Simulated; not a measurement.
With DFT-PBE with PAW potentials, SnS2 in the CdI2 type structure (P-3m1) relaxes to a = 3.703 Å, c = 6.987 Å. Sn has 6 nearest neighbours from 2.60 Å (octahedral); S has 3 nearest neighbours from 2.60 Å (trigonal pyramidal). Its formation energy from the elements is -0.39 eV/atom, with no fitted shifts.

The Kohn–Sham gap is 1.53 eV (indirect).

Measured, for comparison: gap (eV) 2.18 [indirect; temperature not stated; as given in Joseph M. Gonzalez, Ivan I. Oleynik, Physical review. B. (2016), arXiv:1609.04381] against 1.53 (no spin–orbit coupling); a (Å) 3.646 [room temperature; as given in arXiv:1803.05430] against 3.703; c (Å) 5.893 [room temperature; as given in arXiv:1803.05430] against 6.987 (so far off that another phase or state, or a fault of the measured value, is possible). The calculation is for a static lattice.

The cell was relaxed with PBE under the symmetry of its start. The volume lies over 15 % above that of the usual cell of this phase: another minimum, or an error of the functional. A crystal of weakly bound layers computed without a dispersion correction: the cell and the soft elastic constants depend strongly on that. The references are the lowest solids computed at this level, not always the standard phases. Spin–orbit coupling is left out wherever it is not named.

Potentials: the earlier of the program's two PAW sets.
